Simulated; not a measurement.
# BCl2+ (triplet): one geometry, many settings

What do other methods and options give for BCl2+ (triplet) at this geometry, and how long do they take?

Computed with an electronic-structure code, Gaussian basis. Level: the settings change from run to run.

20 further runs of the same task are left out: 9 that didn't finish, 11 set aside as unsound or not needed. Runs told in other sessions of the task aren't counted.

### 1 The system

The geometry is a PBE0/def2-TZVP stationary point (not a proven minimum) of the parent state, kept for this charge and spin.

3 atoms, charge 1, spin multiplicity 3.

Atoms are counted from 1 here; the program's logs count them from 0.

Bond lengths: B1–Cl2 1.837 Å, B1–Cl3 1.837 Å. Angles: Cl2–B1–Cl3 89.7°.

As a file:

```xyz
3

B     0.0000   -1.1301    0.0000
Cl    0.0000    0.1723   -1.2955
Cl    0.0000    0.1723    1.2955
```

### 2 NEVPT2(4,5)/STO-3G

in.yaml reads:

```yaml
crystal:
  periodic: [false, false, false]
  atoms:
    - {symbol: B, position_ang: [0.000000, -1.130054, 0.000000]}
    - {symbol: Cl, position_ang: [0.000000, 0.172299, -1.295539]}
    - {symbol: Cl, position_ang: [0.000000, 0.172299, 1.295539]}
basis:
  gaussian: {orbitals: STO-3G}
total_charge: 1
magnetization: {spin_polarized: false, initial_magnetization: 2}
hamiltonian: {pseudopotentials: {relativity: none}}
correlation: {method: sc_nevpt2, electrons: all, active_space: {window: {electrons: 4, orbitals: 5}, states: [{multiplicity: 3, weights: [0.5, 0.5]}], root: 1}}
output: {forces: true}
```

Launch:

```sh
$ dft run in.yaml --threads 1 --pin off --events-out ev --progress --plain --max-ram 2393MiB
```

Standard output:

```text
Functional definition: HF
  name "HF"
  cite "Fock, Z. Phys. 61, 126 (1930) doi:10.1007/BF01340294"
  parent pbe
  exchange = exact_x
  correlation = 0
394 factors; integrals over basis functions are off by at most 3.3e-8 eV
mean field evaluation 1: about -25389.4582 eV, gradient 1.8e1 eV
mean field evaluation 2: about -25389.5177 eV, gradient 1.8e1 eV
mean field evaluation 4: about -25391.9714 eV, gradient 1.5e0 eV
mean field evaluation 8: about -25392.0050 eV, gradient 3.0e-2 eV
mean field evaluation 16: about -25391.9936 eV, gradient 2.5e-1 eV
mean field -25392.00503281 eV, -933.1389736366 hartree, gradient 1.6e-6 eV, S^2 2.000000; 4 other end points of the search recorded, 0 dependent functions left out
reference -25392.00503281 eV, -933.1389736366 hartree; 20, 18 occupied and 3, 5 virtual orbitals, 394 factors
state -25391.96910648 eV, -933.1376533682 hartree
state -25390.76649951 eV, -933.0934583772 hartree
state -25391.96910648 eV, -933.1376533682 hartree; corrected -25393.29535481 eV, -933.1863920956 hartree
state -25390.76649951 eV, -933.0934583772 hartree; corrected -25391.95542762 eV, -933.1371506797 hartree
the calculation of the forces begins
WARN: the results are in doubt because the forces break the atoms' symmetry
Total energy: -25391.95542762 eV, -933.1371506797 hartree
Atom 0 at     0.000000    -1.130054     0.000000 Å, force    -0.000000     1.491228    -2.731009 eV/Å
Atom 1 at     0.000000     0.172299    -1.295539 Å, force    -0.000000    -2.118301    -1.847200 eV/Å
Atom 2 at     0.000000     0.172299     1.295539 Å, force     0.000000     0.627073     4.578209 eV/Å
Dipole moment:     0.000000    -0.514601     0.307547 e Å
In doubt: the forces break the atoms' symmetry
```

Wall time 0.9 s (1 thread of Arm Neoverse V2, shared host).

From the report: 52 determinants; active occupations (of the averaged states) 1.50, 1.50, 1.00, 0.00, 0.00. Mind the lines of doubt at the end of the log.

### 3 BCCD on ROHF/cc-pVDZ

in.yaml reads:

```yaml
crystal:
  periodic: [false, false, false]
  atoms:
    - {symbol: B, position_ang: [0.000000, -1.130054, 0.000000]}
    - {symbol: Cl, position_ang: [0.000000, 0.172299, -1.295539]}
    - {symbol: Cl, position_ang: [0.000000, 0.172299, 1.295539]}
basis:
  gaussian: {orbitals: cc-pVDZ, fitting: {mean_field: def2-universal-jkfit}}
total_charge: 1
magnetization: {spin_polarized: false, initial_magnetization: 2}
correlation: {method: bccd, electrons: valence}
scf: {lower_state_search: off}
```

The command is unchanged.

Standard output:

```text
Functional definition: HF
  name "HF"
  cite "Fock, Z. Phys. 61, 126 (1930) doi:10.1007/BF01340294"
  parent pbe
  exchange = exact_x
  correlation = 0
these checks for a lower state are left out or cut short: stability, starts, cluster_reference, orbital_swaps, neighbouring_geometries, increment
331 factors; integrals over basis functions are off by at most 1.9e-2 eV
mean field evaluation 1: about -25666.3070 eV, gradient 1.5e1 eV
mean field evaluation 2: about -25667.5616 eV, gradient 8.0e0 eV
mean field evaluation 4: about -25667.9405 eV, gradient 3.7e-1 eV
mean field evaluation 8: about -25667.9419 eV, gradient 1.9e-6 eV
mean field -25667.94192649 eV, -943.2794674427 hartree, gradient 1.9e-6 eV, S^2 2.000000; 0 other end points of the search recorded, 0 dependent functions left out
11 core orbitals not correlated: weight in the atoms' cores, before any rotation towards them, 1.000 or more for the frozen orbitals, at most 0.000 for the correlated occupied ones
reference -25667.94192649 eV, -943.2794674427 hartree; 9, 7 occupied and 30, 32 virtual orbitals, 331 factors
second order -8.77496406 eV of doubles, -0.14621062 eV of singles
cycle   1  -9.36051309 eV  change   -7.7e-1 eV  update   7.7e-2
cycle   2  -9.61596302 eV  change   -2.6e-1 eV  update   2.8e-2
cycle   3  -9.66782903 eV  change   -5.2e-2 eV  update   1.7e-2
cycle   4  -9.65457786 eV  change    1.3e-2 eV  update   6.7e-3
cycle   5  -9.65199046 eV  change    2.6e-3 eV  update   2.7e-3
cycle   6  -9.65163155 eV  change    3.6e-4 eV  update   1.2e-3
cycle   7  -9.65205372 eV  change   -4.2e-4 eV  update   5.9e-4
cycle   8  -9.65227796 eV  change   -2.2e-4 eV  update   2.8e-4
cycle   9  -9.65225296 eV  change    2.5e-5 eV  update   1.3e-4
cycle  10  -9.65226967 eV  change   -1.7e-5 eV  update   5.7e-5
cycle  11  -9.65226448 eV  change    5.2e-6 eV  update   2.9e-5
cycle  12  -9.65225733 eV  change    7.2e-6 eV  update   1.2e-5
cycle  13  -9.65224644 eV  change    1.1e-5 eV  update   5.6e-6
WARN: these amplitudes may be one of several solutions (largest doubles amplitude 0.06, level shift 1.27 eV)
Total energy: -25677.59417293 eV, -943.6341809568 hartree
Checks for a lower state left out: stability, starts, cluster_reference, orbital_swaps, neighbouring_geometries, increment
```

Wall time 0.72 s (1 thread of Arm Neoverse V2, shared host).

From the report: correlation -9.6522 eV; largest double amplitude 0.06. The report flags that the cluster equations may have other roots.

### 4 HF (ROHF)/6-31G*

in.yaml reads:

```yaml
crystal:
  periodic: [false, false, false]
  atoms:
    - {symbol: B, position_ang: [0.000000, -1.130054, 0.000000]}
    - {symbol: Cl, position_ang: [0.000000, 0.172299, -1.295539]}
    - {symbol: Cl, position_ang: [0.000000, 0.172299, 1.295539]}
basis:
  gaussian: {orbitals: "6-31G*"}
total_charge: 1
magnetization: {spin_polarized: false, initial_magnetization: 2}
hamiltonian: {xc: hf}
accuracy: high
output: {orbitals: {seedname: orbitals}}
```

Launched as before.

Standard output:

```text
Functional definition: HF
  name "HF"
  cite "Fock, Z. Phys. 61, 126 (1930) doi:10.1007/BF01340294"
  parent pbe
  exchange = exact_x
  correlation = 0
1044 factors; integrals over basis functions are off by at most 3.3e-9 eV
mean field evaluation 1: about -25664.5962 eV, gradient 1.7e1 eV
mean field evaluation 2: about -25664.6578 eV, gradient 1.7e1 eV
mean field evaluation 4: about -25666.4262 eV, gradient 2.1e0 eV
mean field evaluation 8: about -25666.4915 eV, gradient 1.0e-1 eV
mean field evaluation 16: about -25666.4916 eV, gradient 7.1e-4 eV
mean field evaluation 32: about -25666.4916 eV, gradient 2.3e-7 eV
mean field evaluation 64: about -25664.5392 eV, gradient 1.3e1 eV
mean field evaluation 96: about -25661.4429 eV, gradient 3.7e1 eV
mean field evaluation 128: about -25665.8137 eV, gradient 3.7e0 eV
mean field evaluation 160: about -25666.4916 eV, gradient 3.1e-7 eV
mean field -25666.49312973 eV, -943.2262251436 hartree, gradient 2.0e-8 eV, S^2 2.000000; 3 other end points of the search recorded, 0 dependent functions left out
reference -25666.49312973 eV, -943.2262251436 hartree; 20, 18 occupied and 33, 35 virtual orbitals, 1044 factors
Total energy: -25666.49312973 eV, -943.2262251436 hartree
```

Wall time 1.9 s (1 thread of Arm Neoverse V2, shared host).

### 5 CCSD on UHF/cc-pVDZ

in.yaml reads:

```yaml
crystal:
  periodic: [false, false, false]
  atoms:
    - {symbol: B, position_ang: [0.000000, -1.130054, 0.000000]}
    - {symbol: Cl, position_ang: [0.000000, 0.172299, -1.295539]}
    - {symbol: Cl, position_ang: [0.000000, 0.172299, 1.295539]}
basis:
  gaussian: {orbitals: cc-pVDZ}
total_charge: 1
magnetization: {spin_polarized: true, initial_magnetization: 2}
correlation: {method: ccsd, electrons: outside_noble_gas, diis_vectors: 12}
```

The command is unchanged.

Standard output:

```text
Functional definition: HF
  name "HF"
  cite "Fock, Z. Phys. 61, 126 (1930) doi:10.1007/BF01340294"
  parent pbe
  exchange = exact_x
  correlation = 0
523 factors; integrals over basis functions are off by at most 1.1e-3 eV
mean field evaluation 1: about -25666.1868 eV, gradient 1.3e1 eV
mean field evaluation 2: about -25666.2734 eV, gradient 1.3e1 eV
mean field evaluation 4: about -25668.0273 eV, gradient 2.5e0 eV
mean field evaluation 8: about -25668.1729 eV, gradient 3.9e-1 eV
mean field evaluation 16: about -25668.1776 eV, gradient 3.6e-6 eV
mean field evaluation 32: about -25668.1767 eV, gradient 1.0e-1 eV
mean field evaluation 64: about -25666.8867 eV, gradient 2.6e-4 eV
mean field evaluation 96: about -25666.3426 eV, gradient 6.9e0 eV
mean field evaluation 128: about -25664.6678 eV, gradient 2.4e0 eV
mean field evaluation 160: about -25664.4435 eV, gradient 5.8e-1 eV
mean field -25668.17764380 eV, -943.2881298940 hartree, gradient 3.6e-6 eV, S^2 2.019974; 7 other end points of the search recorded, 0 dependent functions left out
determinant -25668.17764380 eV, -943.2881298940 hartree, with singles and doubles -25677.62500901 eV, -943.6353141618 hartree
determinant -25666.88667266 eV, -943.2406875798 hartree, with singles and doubles -25676.40772051 eV, -943.5905796345 hartree
determinant -25664.84759147 eV, -943.1657527281 hartree, with singles and doubles -25674.29502278 eV, -943.5129394248 hartree
determinant -25664.82317221 eV, -943.1648553369 hartree, with singles and doubles -25674.61845525 eV, -943.5248253489 hartree
11 core orbitals not correlated: weight in the atoms' cores, before any rotation towards them, 1.000 or more for the frozen orbitals, at most 0.000 for the correlated occupied ones
reference -25668.17764380 eV, -943.2881298940 hartree; 9, 7 occupied and 30, 32 virtual orbitals, 523 factors
second order -8.59727597 eV of doubles, -0.00000000 eV of singles
cycle   1  -9.11687136 eV  change   -5.5e-1 eV  update   8.2e-2
cycle   2  -9.37875215 eV  change   -2.6e-1 eV  update   2.9e-2
cycle   3  -9.45183652 eV  change   -7.3e-2 eV  update   1.7e-2
cycle   4  -9.44738568 eV  change    4.5e-3 eV  update   5.9e-3
cycle   5  -9.44736516 eV  change    2.1e-5 eV  update   2.2e-3
cycle   6  -9.44778784 eV  change   -4.2e-4 eV  update   8.6e-4
cycle   7  -9.44803172 eV  change   -2.4e-4 eV  update   4.3e-4
cycle   8  -9.44809486 eV  change   -6.3e-5 eV  update   1.9e-4
cycle   9  -9.44806082 eV  change    3.4e-5 eV  update   8.6e-5
cycle  10  -9.44807268 eV  change   -1.2e-5 eV  update   3.8e-5
cycle  11  -9.44807227 eV  change    4.0e-7 eV  update   1.7e-5
WARN: these amplitudes may be one of several solutions (largest doubles amplitude 0.06, level shift 0.11 eV)
Total energy: -25677.62571608 eV, -943.6353401460 hartree
```

Wall time 3.3 s (1 thread of Arm Neoverse V2, shared host).

From the report: ⟨S²⟩ of the determinant 2.020 (pure triplet: 2.00); correlation -9.4481 eV; T1 0.020; largest double amplitude 0.06. The report flags that the cluster equations may have other roots.

### 6 HF (UHF)/cc-pVDZ

Edit in.yaml of step 5 so:

```diff
@@ -10,2 +10,4 @@
 magnetization: {spin_polarized: true, initial_magnetization: 2}
-correlation: {method: ccsd, electrons: outside_noble_gas, diis_vectors: 12}
+hamiltonian: {xc: hf}
+scf: {lower_state_search: full}
+output: {forces: true, orbitals: {seedname: orbitals}}
```

Same command.

Standard output:

```text
Functional definition: HF
  name "HF"
  cite "Fock, Z. Phys. 61, 126 (1930) doi:10.1007/BF01340294"
  parent pbe
  exchange = exact_x
  correlation = 0
523 factors; integrals over basis functions are off by at most 1.1e-3 eV
mean field evaluation 1: about -25666.1868 eV, gradient 1.3e1 eV
mean field evaluation 2: about -25666.2734 eV, gradient 1.3e1 eV
mean field evaluation 4: about -25668.0273 eV, gradient 2.5e0 eV
mean field evaluation 8: about -25668.1729 eV, gradient 3.9e-1 eV
mean field evaluation 16: about -25668.1776 eV, gradient 1.2e-5 eV
mean field evaluation 32: about -25662.7695 eV, gradient 2.1e1 eV
mean field evaluation 64: about -25668.1767 eV, gradient 1.8e-1 eV
mean field evaluation 96: about -25668.0436 eV, gradient 1.2e0 eV
mean field evaluation 128: about -25662.6029 eV, gradient 2.6e-2 eV
mean field evaluation 160: about -25666.9524 eV, gradient 2.6e-1 eV
mean field -25668.17764380 eV, -943.2881298940 hartree, gradient 1.2e-5 eV, S^2 2.019974; 6 other end points of the search recorded, 0 dependent functions left out
the calculation of the forces begins
reference -25668.17764380 eV, -943.2881298940 hartree; 20, 18 occupied and 30, 32 virtual orbitals, 523 factors
Total energy: -25668.17764380 eV, -943.2881298940 hartree
Atom 0 at     0.000000    -1.130054     0.000000 Å, force     0.000000     2.628162    -0.000000 eV/Å
Atom 1 at     0.000000     0.172299    -1.295539 Å, force    -0.000000    -1.314081     0.538162 eV/Å
Atom 2 at     0.000000     0.172299     1.295539 Å, force     0.000000    -1.314081    -0.538162 eV/Å
Dipole moment:    -0.000000    -0.406192     0.000000 e Å
```

Wall time 1.8 s (1 thread of Arm Neoverse V2, shared host).

From the report: ⟨S²⟩ of the determinant 2.020 (pure triplet: 2.00).

### 7 CCSDT(Q)/B on UHF/6-31G

in.yaml reads:

```yaml
crystal:
  periodic: [false, false, false]
  atoms:
    - {symbol: B, position_ang: [0.000000, -1.130054, 0.000000]}
    - {symbol: Cl, position_ang: [0.000000, 0.172299, -1.295539]}
    - {symbol: Cl, position_ang: [0.000000, 0.172299, 1.295539]}
basis:
  gaussian: {orbitals: 6-31G}
total_charge: 1
magnetization: {spin_polarized: true, initial_magnetization: 2}
correlation: {method: ccsdt_q_b, electrons: outside_noble_gas}
```

The command is unchanged.

Standard output:

```text
Functional definition: HF
  name "HF"
  cite "Fock, Z. Phys. 61, 126 (1930) doi:10.1007/BF01340294"
  parent pbe
  exchange = exact_x
  correlation = 0
724 factors; integrals over basis functions are off by at most 5.3e-8 eV
mean field evaluation 1: about -25662.4259 eV, gradient 1.3e1 eV
mean field evaluation 2: about -25662.5504 eV, gradient 1.3e1 eV
mean field evaluation 4: about -25664.4817 eV, gradient 2.1e0 eV
mean field evaluation 8: about -25664.6130 eV, gradient 1.2e-1 eV
mean field evaluation 16: about -25663.9972 eV, gradient 6.0e0 eV
mean field evaluation 32: about -25664.6012 eV, gradient 2.1e-1 eV
mean field evaluation 64: about -25660.9964 eV, gradient 3.2e0 eV
mean field evaluation 96: about -25661.3913 eV, gradient 2.0e-2 eV
mean field evaluation 128: about -25663.4446 eV, gradient 1.3e-2 eV
mean field evaluation 160: about -25661.2013 eV, gradient 3.4e-4 eV
mean field evaluation 192: about -25660.7472 eV, gradient 5.2e0 eV
mean field evaluation 224: about -25661.7351 eV, gradient 2.0e-1 eV
mean field evaluation 256: about -25661.2013 eV, gradient 4.6e-4 eV
mean field -25664.61342221 eV, -943.1571471663 hartree, gradient 7.2e-6 eV, S^2 2.014019; 10 other end points of the search recorded, 0 dependent functions left out
determinant -25664.61342221 eV, -943.1571471663 hartree, with singles and doubles -25668.54151404 eV, -943.3015018785 hartree
determinant -25663.44459864 eV, -943.1141936924 hartree, with singles and doubles -25667.40900872 eV, -943.2598830758 hartree
determinant -25661.73205892 eV, -943.0512590185 hartree, with singles and doubles -25665.41590959 eV, -943.1866380336 hartree
determinant -25661.39132592 eV, -943.0387373116 hartree, with singles and doubles -25665.62411307 eV, -943.1942893705 hartree
determinant -25661.27528955 eV, -943.0344730539 hartree, with singles and doubles -25665.60906997 eV, -943.1937365466 hartree
determinant -25661.20128319 eV, -943.0317533702 hartree, with singles and doubles -25665.25288389 eV, -943.1806469498 hartree
11 core orbitals not correlated: weight in the atoms' cores, before any rotation towards them, 1.000 or more for the frozen orbitals, at most 0.000 for the correlated occupied ones
reference -25664.61342221 eV, -943.1571471663 hartree; 9, 7 occupied and 15, 17 virtual orbitals, 724 factors
second order -3.37824594 eV of doubles, -0.00000000 eV of singles
cycle   1  -3.60350331 eV  change   -4.1e-1 eV  update   9.3e-2
cycle   2  -3.90616898 eV  change   -3.0e-1 eV  update   4.3e-2
cycle   3  -4.10006376 eV  change   -1.9e-1 eV  update   2.9e-2
cycle   4  -4.12475332 eV  change   -2.5e-2 eV  update   1.2e-2
cycle   5  -4.12785733 eV  change   -3.1e-3 eV  update   5.9e-3
cycle   6  -4.13091646 eV  change   -3.1e-3 eV  update   2.8e-3
cycle   7  -4.13178817 eV  change   -8.7e-4 eV  update   1.3e-3
cycle   8  -4.13244649 eV  change   -6.6e-4 eV  update   7.0e-4
cycle   9  -4.13250007 eV  change   -5.4e-5 eV  update   3.4e-4
cycle  10  -4.13235816 eV  change    1.4e-4 eV  update   1.6e-4
cycle  11  -4.13238035 eV  change   -2.2e-5 eV  update   7.8e-5
cycle  12  -4.13237514 eV  change    5.2e-6 eV  update   3.9e-5
cycle  13  -4.13239957 eV  change   -2.4e-5 eV  update   2.0e-5
cycle  14  -4.13240070 eV  change   -1.1e-6 eV  update   9.8e-6
cycle  15  -4.13239582 eV  change    4.9e-6 eV  update   5.6e-6
cycle  16  -4.13239396 eV  change    1.9e-6 eV  update   3.2e-6
cycle  17  -4.13239323 eV  change    7.3e-7 eV  update   2.1e-6
cycle  18  -4.13239384 eV  change   -6.1e-7 eV  update   1.3e-6
perturbative correction 0.00077661 eV, 0.0000285399 hartree
WARN: these amplitudes may be one of several solutions (largest doubles amplitude 0.10, level shift 1.43 eV)
Total energy: -25668.74503943 eV, -943.3089812989 hartree
```

It took 10 s on 1 thread of Arm Neoverse V2, shared host; peak memory 0.3 GiB.

From the report: ⟨S²⟩ of the determinant 2.014 (pure triplet: 2.00); correlation -4.1316 eV; T1 0.023; largest double amplitude 0.10. The report flags that the cluster equations may have other roots.

### 8 CASSCF(4,6)/6-31G

in.yaml reads:

```yaml
crystal:
  periodic: [false, false, false]
  atoms:
    - {symbol: B, position_ang: [0.000000, -1.130054, 0.000000]}
    - {symbol: Cl, position_ang: [0.000000, 0.172299, -1.295539]}
    - {symbol: Cl, position_ang: [0.000000, 0.172299, 1.295539]}
basis:
  gaussian: {orbitals: 6-31G, point_charges: [{charge: -0.50, position_ang: [3.392, -0.992, -0.862]}]}
total_charge: 1
magnetization: {spin_polarized: false, initial_magnetization: 2}
hamiltonian: {pseudopotentials: {relativity: scalar}}
correlation: {active_space: {window: {electrons: 4, orbitals: 6}}}
```

Same command.

Standard output:

```text
Functional definition: HF
  name "HF"
  cite "Fock, Z. Phys. 61, 126 (1930) doi:10.1007/BF01340294"
  parent pbe
  exchange = exact_x
  correlation = 0
407 factors; integrals over basis functions are off by at most 1.4e-4 eV
mean field evaluation 1: about -25732.5907 eV, gradient 1.7e1 eV
mean field evaluation 2: about -25732.7080 eV, gradient 1.7e1 eV
mean field evaluation 4: about -25734.6022 eV, gradient 1.8e0 eV
mean field evaluation 8: about -25734.6702 eV, gradient 4.3e-1 eV
mean field evaluation 16: about -25734.7070 eV, gradient 5.1e-3 eV
mean field evaluation 32: about -25734.6343 eV, gradient 2.5e-1 eV
mean field -25734.70701074 eV, -945.7330390338 hartree, gradient 2.9e-6 eV, S^2 2.000000; 6 other end points of the search recorded, 0 dependent functions left out
reference -25734.70701074 eV, -945.7330390338 hartree; 20, 18 occupied and 15, 17 virtual orbitals, 407 factors
state -25735.22799143 eV, -945.7521847212 hartree
Total energy: -25735.22799143 eV, -945.7521847212 hartree
Relativity: scalar
```

It took 1.2 s on 1 thread of Arm Neoverse V2, shared host.

From the report: 225 determinants; active occupations 1.97, 1.00, 1.00, 0.02, 0.01, 0.00.

(Continued in part 2 of 2.)
